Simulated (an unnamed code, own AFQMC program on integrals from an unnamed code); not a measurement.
**CH₂Si (singlet): AFQMC on the coupled-cluster ladder at scale of all distances = 1.501, cc-pVDZ**

Aim: compute CH₂Si (singlet) with auxiliary-field quantum Monte Carlo on the same integrals as coupled cluster, and set the energies side by side.

The runs use the unnamed code, Gaussian basis, and an in-house AFQMC program on its integrals; all values are calculated; cc-pVDZ, frozen cores.

To be run: PBE (unrestricted); r2SCAN (unrestricted); PBE0 (unrestricted); B3LYP (unrestricted); wB97M-V (unrestricted); B2PLYP (unrestricted); CCSD(T) on RHF; CCSDT(Q) on RHF; Phaseless AFQMC, CISD trial on RHF; UHF; CCSD(T) on UHF; CCSDT(Q) on UHF; Phaseless AFQMC, CISD trial on UHF.

8 further runs of the same task are left out: 8 that didn't finish.

### Step 1. The geometry

The geometry derives from a PBE0/def2-TZVP stationary point (not a proven minimum). All distances are scaled together.

4 atoms, charge 0, spin multiplicity 1.

Atoms are counted from 1 here; the program's logs count them from 0.

No contacts short enough for the rule that draws bonds.

### Step 2. PBE (unrestricted)

in.yaml reads:

```yaml
crystal:
  periodic: [false, false, false]
  atoms:
    - {symbol: Si, position_ang: [0.000000, 0.000000, 0.704958]}
    - {symbol: C, position_ang: [0.000000, 0.000000, -1.958640]}
    - {symbol: H, position_ang: [0.000000, 1.908191, 1.848090]}
    - {symbol: H, position_ang: [0.000000, -1.908191, 1.848090]}
basis:
  gaussian: {orbitals: cc-pVDZ}
magnetization: {spin_polarized: true, initial_magnetization: 0}
hamiltonian: {xc: {name: PBE}}
output: {orbitals: {seedname: orbitals}}
```

Started as:

```console
$ dft run in.yaml --threads 1 --pin off --events-out ev --progress --plain --max-ram 1382MiB
```

Log:

```text
Functional definition: PBE
  name "PBE"
  cite "Perdew, Burke & Ernzerhof, Phys. Rev. Lett. 77, 3865 (1996) doi:10.1103/PhysRevLett.77.3865"
  parent pbe
  parameter kappa = 0.804
  parameter beta = 0.06672455060314922
  exchange = pbe_x(kappa = kappa, mu = beta*pi^2/3)
  correlation = pbe_c(beta = beta)
534 factors; their error is unknown
mean field evaluation 1: about -8926.0788 eV, gradient 1.9e1 eV
mean field evaluation 2: about -8886.7340 eV, gradient 5.3e1 eV
mean field evaluation 4: about -8918.5178 eV, gradient 3.1e1 eV
mean field evaluation 8: about -8929.3619 eV, gradient 1.2e-3 eV
mean field evaluation 16: about -8929.4197 eV, gradient 7.0e-1 eV
mean field evaluation 32: about -8930.0170 eV, gradient 2.9e-2 eV
mean field evaluation 64: about -8929.9785 eV, gradient 5.0e-1 eV
mean field evaluation 96: about -8929.2060 eV, gradient 1.0e-2 eV
mean field evaluation 128: about -8930.0174 eV, gradient 1.7e-6 eV
mean field evaluation 160: about -8929.9743 eV, gradient 5.4e-1 eV
mean field evaluation 192: about -8929.8646 eV, gradient 1.3e0 eV
mean field -8930.01737540 eV, -328.1720855627 hartree, gradient 6.8e-6 eV, S^2 1.015254; 18 other end points of the search recorded, 0 dependent functions left out
reference -8930.01740886 eV, -328.1720867923 hartree; 11, 11 occupied and 31, 31 virtual orbitals, 534 factors
Total energy: -8930.01740886 eV, -328.1720867923 hartree
```

Wall time 9 s (1 thread of Arm Neoverse V2, shared host).

From the report: ⟨S²⟩ of the determinant 1.015 (pure singlet: 0.00). The determinant is far from a pure spin state, so its energy mixes those of several spin states (harmless only where they are near-degenerate, as at dissociation).

### Step 3. r2SCAN (unrestricted)

Edit in.yaml of step 2 so:

```diff
@@ -10,3 +10,2 @@
 magnetization: {spin_polarized: true, initial_magnetization: 0}
-hamiltonian: {xc: {name: PBE}}
-output: {orbitals: {seedname: orbitals}}
+hamiltonian: {xc: {name: r2SCAN}}
```

Same command.

Log, cut to the lines that bear on the results:

```text
Functional definition: r2SCAN
  name "r2SCAN"
  cite "Furness, Kaplan, Ning, Perdew & Sun, J. Phys. Chem. Lett. 11, 8208 (2020) doi:10.1021/acs.jpclett.0c02405"
  cite "Furness, Kaplan, Ning, Perdew & Sun, J. Phys. Chem. Lett. 11, 9248 (2020) doi:10.1021/acs.jpclett.0c03077"
  parent r2scan
[...]
534 factors; their error is unknown
[...]
mean field -8933.79782194 eV, -328.3110144108 hartree, gradient 8.7e-6 eV, S^2 1.243132; 22 other end points of the search recorded, 0 dependent functions left out
reference -8933.79783198 eV, -328.3110147797 hartree; 11, 11 occupied and 31, 31 virtual orbitals, 534 factors
Total energy: -8933.79783198 eV, -328.3110147797 hartree
```

Wall time 26 s (1 thread of Arm Neoverse V2, shared host).

From the report: ⟨S²⟩ of the determinant 1.243 (pure singlet: 0.00). The determinant is far from a pure spin state, so its energy mixes those of several spin states (harmless only where they are near-degenerate, as at dissociation).

### Step 4. PBE0 (unrestricted)

Edit in.yaml of step 3 so:

```diff
@@ -10,2 +10,3 @@
 magnetization: {spin_polarized: true, initial_magnetization: 0}
-hamiltonian: {xc: {name: r2SCAN}}
+hamiltonian: {xc: {name: PBE0}}
+output: {orbitals: {seedname: orbitals}}
```

Launched as before.

Log, cut to the lines that bear on the results:

```text
Functional definition: PBE0
  name "PBE0"
  cite "Adamo & Barone, J. Chem. Phys. 110, 6158 (1999) doi:10.1063/1.478522"
  cite "Perdew, Burke & Ernzerhof, Phys. Rev. Lett. 77, 3865 (1996) doi:10.1103/PhysRevLett.77.3865"
  parent pbe
[...]
404 factors; integrals over basis functions are off by at most 1.3e-3 eV
[...]
mean field -8930.19137471 eV, -328.1784799196 hartree, gradient 8.6e-6 eV, S^2 1.091711; 10 other end points of the search recorded, 0 dependent functions left out
reference -8930.19139963 eV, -328.1784808353 hartree; 11, 11 occupied and 31, 31 virtual orbitals, 404 factors
Total energy: -8930.19139963 eV, -328.1784808353 hartree
```

Run time: 9 s. Hardware: 1 thread of Arm Neoverse V2, shared host.

From the report: ⟨S²⟩ of the determinant 1.092 (pure singlet: 0.00). The determinant is far from a pure spin state, so its energy mixes those of several spin states (harmless only where they are near-degenerate, as at dissociation).

### Step 5. B3LYP (unrestricted)

Edit in.yaml of step 4 so:

```diff
@@ -10,3 +10,2 @@
 magnetization: {spin_polarized: true, initial_magnetization: 0}
-hamiltonian: {xc: {name: PBE0}}
-output: {orbitals: {seedname: orbitals}}
+hamiltonian: {xc: {name: B3LYP}}
```

Same command.

Log, cut to the lines that bear on the results:

```text
Functional definition: B3LYP
  name "B3LYP"
  cite "Stephens, Devlin, Chabalowski & Frisch, J. Phys. Chem. 98, 11623 (1994) doi:10.1021/j100096a001"
  cite "Becke, Phys. Rev. A 38, 3098 (1988) doi:10.1103/PhysRevA.38.3098"
  cite "Lee, Yang & Parr, Phys. Rev. B 37, 785 (1988) doi:10.1103/PhysRevB.37.785"
  cite "Vosko, Wilk & Nusair, Can. J. Phys. 58, 1200 (1980) doi:10.1139/p80-159"
[...]
404 factors; integrals over basis functions are off by at most 1.3e-3 eV
[...]
mean field -8935.87307227 eV, -328.3872784535 hartree, gradient 2.3e-6 eV, S^2 1.016554; 10 other end points of the search recorded, 0 dependent functions left out
reference -8935.87330751 eV, -328.3872870987 hartree; 11, 11 occupied and 31, 31 virtual orbitals, 404 factors
Total energy: -8935.87330751 eV, -328.3872870987 hartree
```

Wall time 8 s (1 thread of Arm Neoverse V2, shared host).

From the report: ⟨S²⟩ of the determinant 1.017 (pure singlet: 0.00). The determinant is far from a pure spin state, so its energy mixes those of several spin states (harmless only where they are near-degenerate, as at dissociation).

### Step 6. wB97M-V (unrestricted)

Edit in.yaml of step 5 so:

```diff
@@ -10,2 +10,3 @@
 magnetization: {spin_polarized: true, initial_magnetization: 0}
-hamiltonian: {xc: {name: B3LYP}}
+hamiltonian: {xc: {name: wB97M-V}}
+output: {orbitals: {seedname: orbitals}}
```

Same command.

Log, cut to the lines that bear on the results:

```text
Functional definition: wB97M-V
  name "wB97M-V"
  cite "Mardirossian & Head-Gordon, J. Chem. Phys. 144, 214110 (2016) doi:10.1063/1.4952647"
  cite "Becke, J. Chem. Phys. 107, 8554 (1997) doi:10.1063/1.475007"
  cite "Vydrov & Van Voorhis, J. Chem. Phys. 133, 244103 (2010) doi:10.1063/1.3521275"
  # Of w^i u^j: cxij and so on, Table III.
[...]
  gx(w, u) = 1 - cx + cx01*u + cx10*w
  gss(w, u) = css00 + css04*u^4 + css10*w + css20*w^2 + css43*w^4*u^3
  gos(w, u) = cos00 + cos10*w + (cos20 + cos21*u)*w^2 + (cos60 + cos61*u)*w^6
[...]
      + integral(e_c_pw_mod_opposite_spin*gos(b97_w_opposite, b97_u_opposite)) + vv10(b, c)
404 factors; integrals over basis functions are off by at most 1.3e-3 eV
142 factors; integrals over basis functions are off by at most 3.8e-5 eV
[...]
mean field -8933.32767020 eV, -328.2937366529 hartree, gradient 5.6e-6 eV, S^2 1.008099; 10 other end points of the search recorded, 0 dependent functions left out
reference -8933.32770524 eV, -328.2937379406 hartree; 11, 11 occupied and 31, 31 virtual orbitals, 404 factors
Total energy: -8933.32770524 eV, -328.2937379406 hartree
```

Wall time 54 s (1 thread of Arm Neoverse V2, shared host).

From the report: ⟨S²⟩ of the determinant 1.008 (pure singlet: 0.00). The determinant is far from a pure spin state, so its energy mixes those of several spin states (harmless only where they are near-degenerate, as at dissociation).

### Step 7. B2PLYP (unrestricted)

Edit in.yaml of step 6 so:

```diff
@@ -10,3 +10,3 @@
 magnetization: {spin_polarized: true, initial_magnetization: 0}
-hamiltonian: {xc: {name: wB97M-V}}
-output: {orbitals: {seedname: orbitals}}
+hamiltonian: {xc: {name: B2PLYP}}
+correlation: {electrons: outside_noble_gas}
```

Launched as before.

Log, cut to the lines that bear on the results:

```text
Functional definition: B2PLYP
  name "B2PLYP"
  cite "Grimme, J. Chem. Phys. 124, 034108 (2006) doi:10.1063/1.2148954"
  cite "Becke, Phys. Rev. A 38, 3098 (1988) doi:10.1103/PhysRevA.38.3098"
  cite "Lee, Yang & Parr, Phys. Rev. B 37, 785 (1988) doi:10.1103/PhysRevB.37.785"
[...]
404 factors; integrals over basis functions are off by at most 1.3e-3 eV
[...]
mean field -8928.57611749 eV, -328.1191203115 hartree, gradient 1.3e-8 eV, S^2 1.419681; 14 other end points of the search recorded, 0 dependent functions left out
6 core orbitals not correlated: weight in the atoms' cores, before any rotation towards them, 1.000 or more for the frozen orbitals, at most 0.000 for the correlated occupied ones
reference -8928.57626731 eV, -328.1191258171 hartree; 5, 5 occupied and 31, 31 virtual orbitals, 404 factors
second order -5.52968083 eV of doubles, -0.00000000 eV of singles
Total energy: -8930.06928113 eV, -328.1739930632 hartree
```

Wall time 13 s (1 thread of Arm Neoverse V2, shared host).

From the report: ⟨S²⟩ of the determinant 1.420 (pure singlet: 0.00). The determinant is far from a pure spin state, so its energy mixes those of several spin states (harmless only where they are near-degenerate, as at dissociation).

### Step 8. CCSD(T) on RHF

Edit in.yaml of step 7 so:

```diff
@@ -9,4 +9,3 @@
   gaussian: {orbitals: cc-pVDZ}
-magnetization: {spin_polarized: true, initial_magnetization: 0}
-hamiltonian: {xc: {name: B2PLYP}}
-correlation: {electrons: outside_noble_gas}
+magnetization: {spin_polarized: false}
+correlation: {method: ccsd_t, electrons: outside_noble_gas, hamiltonian_folder: ham}
```

Same command.

Log, cut to the lines that bear on the results:

```text
Functional definition: HF
  name "HF"
  cite "Fock, Z. Phys. 61, 126 (1930) doi:10.1007/BF01340294"
  parent pbe
[...]
404 factors; integrals over basis functions are off by at most 1.3e-3 eV
[...]
mean field -8911.34637315 eV, -327.4859388856 hartree, gradient 4.9e-6 eV, S^2 0.000000; 12 other end points of the search recorded, 0 dependent functions left out; unrestricted orbitals would lower it
[...]
determinant -8911.34637315 eV, -327.4859388856 hartree, with singles and doubles -8918.39773702 eV, -327.7450717285 hartree
determinant -8911.16195523 eV, -327.4791616521 hartree, with singles and doubles -8917.81935119 eV, -327.7238164412 hartree
determinant -8909.95854230 eV, -327.4349370426 hartree, with singles and doubles -8916.59662329 eV, -327.6788820196 hartree
unrestricted determinant -8913.78933122 eV, -327.5757159388 hartree, S^2 2.2020
6 core orbitals not correlated: weight in the atoms' cores, before any rotation towards them, 1.000 or more for the frozen orbitals, at most 0.000 for the correlated occupied ones
reference -8911.34637315 eV, -327.4859388856 hartree; 5, 5 occupied and 31, 31 virtual orbitals, 404 factors
second order -4.90228180 eV of doubles, -0.00000000 eV of singles
cycle   1  -7.06183194 eV  change   -1.0e-2 eV  update   2.7e-2
[...]
cycle  18  -7.21435257 eV  change    7.2e-7 eV  update   4.6e-6
perturbative correction -0.75981077 eV, -0.0279225308 hartree
WARN: the results are in doubt because among natural orbitals full CI differs from the method by -0.151 eV
Total energy: -8919.32053649 eV, -327.7789839832 hartree
In doubt: among natural orbitals full CI differs from the method by -0.151 eV
```

It took 4.3 s on 1 thread of Arm Neoverse V2, shared host.

From the report: correlation -7.9742 eV; T1 0.141; largest double amplitude 0.17. The program marks this result as in doubt; its last lines say why.

This run also writes the integrals to the folder ham.

### Step 9. CCSDT(Q) on RHF

Edit in.yaml of step 8 so:

```diff
@@ -10,2 +10,2 @@
 magnetization: {spin_polarized: false}
-correlation: {method: ccsd_t, electrons: outside_noble_gas, hamiltonian_folder: ham}
+correlation: {method: ccsdt_q, electrons: outside_noble_gas}
```

Launched as before.

Log, cut to the lines that bear on the results:

```text
Functional definition: HF
  name "HF"
  cite "Fock, Z. Phys. 61, 126 (1930) doi:10.1007/BF01340294"
  parent pbe
[...]
767 factors; integrals over basis functions are off by at most 1.8e-7 eV
[...]
mean field -8911.34638118 eV, -327.4859391808 hartree, gradient 5.5e-6 eV, S^2 0.000000; 12 other end points of the search recorded, 0 dependent functions left out; unrestricted orbitals would lower it
[...]
determinant -8911.34638118 eV, -327.4859391808 hartree, with singles and doubles -8918.39776918 eV, -327.7450729104 hartree
determinant -8911.16196882 eV, -327.4791621515 hartree, with singles and doubles -8917.81940737 eV, -327.7238185057 hartree
determinant -8909.95855620 eV, -327.4349375534 hartree, with singles and doubles -8916.59667426 eV, -327.6788838926 hartree
unrestricted determinant -8913.78939313 eV, -327.5757182142 hartree, S^2 2.2020
6 core orbitals not correlated: weight in the atoms' cores, before any rotation towards them, 1.000 or more for the frozen orbitals, at most 0.000 for the correlated occupied ones
reference -8911.34638118 eV, -327.4859391808 hartree; 5, 5 occupied and 31, 31 virtual orbitals, 767 factors
second order -4.90237798 eV of doubles, -0.00000000 eV of singles
cycle   1  -5.92693908 eV  change    -1.0e0 eV  update   1.5e-1
[...]
cycle  42  -8.17543537 eV  change   -3.8e-7 eV  update   1.0e-6
perturbative correction -0.78707540 eV, -0.0289244875 hartree
WARN: the results are in doubt because among natural orbitals full CI differs from the method by +0.184 eV
Total energy: -8920.30889195 eV, -327.8153053764 hartree
In doubt: among natural orbitals full CI differs from the method by +0.184 eV
```

Run time: 10 s. Hardware: 1 thread of Arm Neoverse V2, shared host.

From the report: correlation -8.9625 eV; T1 0.229; largest double amplitude 0.53. Mind the lines of doubt at the end of the log.

### Step 10. Phaseless AFQMC, CISD trial on RHF

It reads the integrals that the CCSD(T) run on this determinant wrote.

Started as:

```console
$ afqmc ham --method phaseless --trial cisd --walkers 60 --populations 1 --least-time 40 --time-step 0.005 --steps-per-block 50 --equilibration-blocks 40 --max-blocks 300 --target-error 0.00076 --factor-cut 1e-05 --seed 3458 --release-times 0.24,0.51,0.99,1.62,2.4 --release-step 0.03 --release-every 4 --taylor-order 6
```

Log:

```text
orbitals 36  electrons 5 5  factors 241 of 404
reference energy -327.48593889 Eh
CCSD correlation -0.26512197 Eh in 23 cycles, weight of the determinant in the CISD state 0.4972
energy of the start -327.751061 Eh
 block  time / (1/Eh)  mean weight  energy / Eh
     1     0.250  0.9995  -327.745659
     2     0.500  1.0003  -327.744855
     3     0.750  1.0002  -327.744811
     4     1.000  0.9999  -327.748779
     5     1.250  0.9993  -327.752924
     6     1.500  1.0010  -327.750970
     7     1.750  1.0000  -327.750494
     8     2.000  0.9966  -327.750416
     9     2.250  0.9989  -327.750396
    10     2.500  1.0005  -327.755307
    17     4.250  1.0008  -327.754783
    25     6.250  1.0015  -327.758607
    33     8.250  1.0004  -327.768641
    41    10.250  0.9997  -327.796052
    49    12.250  1.0002  -327.789052
    57    14.250  0.9989  -327.788838
    65    16.250  1.0010  -327.758660
    73    18.250  0.9980  -327.752484
    81    20.250  0.9925  -327.760475
    89    22.250  1.0022  -327.781923
    97    24.250  0.9980  -327.802237
   105    26.250  1.0002  -327.786841
   113    28.250  1.0021  -327.762430
   121    30.250  1.0006  -327.775991
   129    32.250  0.9993  -327.779526
   137    34.250  0.9995  -327.777332
   145    36.250  1.0023  -327.782992
   153    38.250  1.0011  -327.761393
   161    40.250  1.0008  -327.772610
   169    42.250  0.9999  -327.768220
   177    44.250  0.9957  -327.782020
   185    46.250  0.9989  -327.767600
   193    48.250  1.0018  -327.742704
   201    50.250  1.0013  -327.769589
   209    52.250  1.0012  -327.767859
   217    54.250  0.9998  -327.803499
   225    56.250  1.0001  -327.800934
   233    58.250  0.9989  -327.789243
   241    60.250  1.0007  -327.784911
   249    62.250  0.9997  -327.787594
   257    64.250  0.9995  -327.773466
   265    66.250  1.0011  -327.788860
   273    68.250  1.0034  -327.767961
   281    70.250  0.9988  -327.768372
   289    72.250  0.9989  -327.784158
   297    74.250  0.9995  -327.760738
   305    76.250  0.9995  -327.784029
   313    78.250  0.9998  -327.757288
   321    80.250  1.0017  -327.755073
   329    82.250  1.0013  -327.756417
   337    84.250  1.0012  -327.757364
blocks merged  error / Eh  count
     1  0.000911  300
     2  0.001168  150
     4  0.001469  75
     8  0.001790  37
    16  0.002030  18
    32  0.002506  9
released: time / (1/Eh)  energy / Eh  error  mean overlap
  0.24  -327.772221  0.001957  1.0020
  0.51  -327.773881  0.001857  0.9978
  0.99  -327.775518  0.002803  0.9989
  1.62  -327.778867  0.004585  1.0215
  2.40  -327.782173  0.008213  1.0613
energy -327.774692 +/- 0.002030 Eh
```

Energy -8919.2037 ± 0.0552 eV. Caveats: constraint bias not in the error; error above the target; large difference. The error still grows with block length (0.0487 to 0.0682 eV), so the bar may be too small.

### Step 11. UHF

Edit in.yaml of step 9 so:

```diff
@@ -9,3 +9,4 @@
   gaussian: {orbitals: cc-pVDZ}
-magnetization: {spin_polarized: false}
-correlation: {method: ccsdt_q, electrons: outside_noble_gas}
+magnetization: {spin_polarized: true, initial_magnetization: 0}
+hamiltonian: {xc: hf}
+output: {orbitals: {seedname: orbitals}}
```

Started as:

```console
$ dft run in.yaml --threads 1 --pin off --events-out ev --progress --plain --max-ram 1382MiB
```

Log, cut to the lines that bear on the results:

```text
Functional definition: HF
  name "HF"
  cite "Fock, Z. Phys. 61, 126 (1930) doi:10.1007/BF01340294"
  parent pbe
[...]
404 factors; integrals over basis functions are off by at most 1.3e-3 eV
[...]
mean field -8913.78933122 eV, -327.5757159389 hartree, gradient 1.7e-6 eV, S^2 2.202021; 17 other end points of the search recorded, 0 dependent functions left out
reference -8913.78933122 eV, -327.5757159389 hartree; 11, 11 occupied and 31, 31 virtual orbitals, 404 factors
Total energy: -8913.78933122 eV, -327.5757159389 hartree
```

It took 2.7 s on 1 thread of Arm Neoverse V2, shared host.

From the report: ⟨S²⟩ of the determinant 2.202 (pure singlet: 0.00). The determinant is far from a pure spin state, so its energy mixes those of several spin states (harmless only where they are near-degenerate, as at dissociation).

### Step 12. CCSD(T) on UHF

Edit in.yaml of step 11 so:

```diff
@@ -10,3 +10,2 @@
 magnetization: {spin_polarized: true, initial_magnetization: 0}
-hamiltonian: {xc: hf}
-output: {orbitals: {seedname: orbitals}}
+correlation: {method: ccsd_t, electrons: outside_noble_gas, hamiltonian_folder: ham}
```

Launched as before.

Log, cut to the lines that bear on the results:

```text
Functional definition: HF
  name "HF"
  cite "Fock, Z. Phys. 61, 126 (1930) doi:10.1007/BF01340294"
  parent pbe
[...]
404 factors; integrals over basis functions are off by at most 1.3e-3 eV
[...]
mean field -8913.78933122 eV, -327.5757159389 hartree, gradient 9.7e-10 eV, S^2 2.202021; 77 other end points of the search recorded, 0 dependent functions left out
determinant -8913.78933122 eV, -327.5757159389 hartree, with singles and doubles -8918.86874892 eV, -327.7623810964 hartree
determinant -8913.78562181 eV, -327.5755796208 hartree, with singles and doubles -8918.93955650 eV, -327.7649832271 hartree
determinant -8913.66942836 eV, -327.5713095900 hartree, with singles and doubles -8918.71607876 eV, -327.7567705717 hartree
determinant -8913.42557247 eV, -327.5623480513 hartree, with singles and doubles -8918.96729048 eV, -327.7660024321 hartree
[...]
determinant -8912.94635426 eV, -327.5447371068 hartree, with singles and doubles -8919.18712805 eV, -327.7740813137 hartree
determinant -8912.35251122 eV, -327.5229137777 hartree, with singles and doubles -8918.85757902 eV, -327.7619706102 hartree
6 core orbitals not correlated: weight in the atoms' cores, before any rotation towards them, 1.000 or more for the frozen orbitals, at most 0.000 for the correlated occupied ones
reference -8912.94635426 eV, -327.5447371069 hartree; 5, 5 occupied and 31, 31 virtual orbitals, 404 factors
second order -4.30482898 eV of doubles, -0.00000000 eV of singles
cycle   1  -6.24077001 eV  change    3.8e-6 eV  update   1.4e-5
[...]
cycle   3  -6.24076148 eV  change    4.3e-6 eV  update   4.8e-6
perturbative correction -0.43142564 eV, -0.0158545997 hartree
WARN: the results are in doubt because among natural orbitals the method converges to other amplitudes
Total energy: -8919.61854137 eV, -327.7899354609 hartree
In doubt: among natural orbitals the method converges to other amplitudes
```

It took 28 s on 1 thread of Arm Neoverse V2, shared host.

From the report: ⟨S²⟩ of the determinant 1.012 (pure singlet: 0.00); correlation -6.6722 eV; T1 0.054; largest double amplitude 0.18. The determinant is far from a pure spin state, so its energy mixes those of several spin states (harmless only where they are near-degenerate, as at dissociation). The program marks this result as in doubt; its last lines say why.

This run also writes the integrals to the folder ham.

(Part 1 of 2 ends here.)
